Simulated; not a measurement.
Si₂Mo (MoSi2 or CaC2 type, I4/mmm), PBE in a plane-wave PAW code, all energies at zero smearing, with the estimated change up to a 700 eV cutoff added, with one set of potentials and settings (totals compare only within such a set). Cell of 3 atoms (2 Si, 1 Mo): -6229.127 eV.

| element | reference phase | E (eV/atom) |
|---|---|---|
| Si | Fd-3m, 2 atoms in the cell | -635.8096 |
| Mo | Im-3m, 1 atoms in the cell | -4956.0212 |

Formation energy per atom, worked out: (-6229.127 − 2×(-635.8096) − 1×(-4956.0212))/3 = -0.496 eV/atom (-48 kJ per mol of atoms), at 0 K, without zero-point energy or fitted corrections.

Measured, for comparison: ΔH_f (eV/atom) -0.50 [room temperature; 298 K; as given in Amanda Wang, Ryan Kingsbury, Matthew McDermott et al., Scientific Reports (2021), doi:10.1038/s41598-021-94550-5] against -0.50. The calculation is for a static lattice.

The PBE relaxation kept the symmetry of its start. No spin polarisation was allowed. The references are the lowest solids computed at this level, not always the standard phases.

Potentials: the later of the program's two PAW sets.
